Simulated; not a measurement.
Results of BLYP (PAW) for rock-salt ScN.

Settings: plane-wave cutoff 520 eV, 14×14×14 k mesh, Fermi–Dirac smearing 0.01 eV, scalar-relativistic PAW data made under PBE.

Cell (relaxed at this level):

Space group Fm-3m (No. 225); a = b = c = 4.5519 Å, α = β = γ = 90.00°

```
atom  site  symmetry       x       y       z
----  ----  --------  ------  ------  ------
Sc      4a      m-3m  0.0000  0.0000  0.0000
N       4b      m-3m  0.5000  0.5000  0.5000
```
(The calculation used a cell of 2 atoms; values per cell refer to that cell.)

Problem. Give the computed pressure derivative B′ of the bulk modulus, smallest direct gap on the k points sampled, band gap and Γ–Γ gap.

Solution. 
- pressure derivative B′ of the bulk modulus: 4.1
- smallest direct gap on the k points sampled: 1.04 eV
- band gap: 0.14 eV (indirect)
- Γ–Γ gap: 2.35 eV

Measured, for comparison: band gap 0.9 ± 0.1 eV (temperature not stated, not corrected to a static lattice, indirect Γ-X, our sources range from 0.90 to 1.30; as tabulated in Qteish et al. (2006), arXiv:cond-mat/0611435). Computed (rounded) less measured: band gap not scored (sources differ).

Static lattice: no zero-point or thermal effects.

Cost on a shared machine: around 30 core-seconds (rough).

The program is a quantum-chemistry and plane-wave code.
